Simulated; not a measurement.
A calculation on 1T (CdI2-type) PtS₂ returned lattice constant a 3.567 Å, lattice parameter c 4.817 Å.

For reference: lattice constant a 3.542 Å (measured, temperature not stated, no zero-point or thermal correction; as tabulated in Björkman (2014), arXiv:1406.2436); lattice parameter c 5.036 Å (measured, temperature not stated, zero-point anharmonic expansion removed (computed with revB86b-DF2); no thermal correction; as tabulated in Björkman (2014), arXiv:1406.2436).

Problem. Which level of theory produced these numbers?
(A) PBEsol+SOC
(B) PBE+SOC
(C) revPBE
(D) PBE0

Solution. A, PBEsol+SOC

The others give: PBE+SOC 3.575 Å, 6.478 Å; revPBE 3.594 Å, 8.168 Å; PBE0 3.525 Å, 6.441 Å.

Unless a cell is named, each level is at its own relaxed cell (PBE+SOC 23.89, PBE0 23.11, PBEsol+SOC 17.69, revPBE 30.47 Å³/atom).

Caveats: for a layered or molecular solid the relaxed cell lies over 5 % above the published volume, where the minimum can be shallow (PBE+SOC, revPBE, PBE0); the cell comes from a level without a dispersion term, which matters for the spacing of layers, chains or molecules (PBE+SOC, revPBE, PBE0, PBEsol+SOC). The program's density-functional and Hartree–Fock values are scalar-relativistic unless marked +SOC, with PAW data made under PBE.
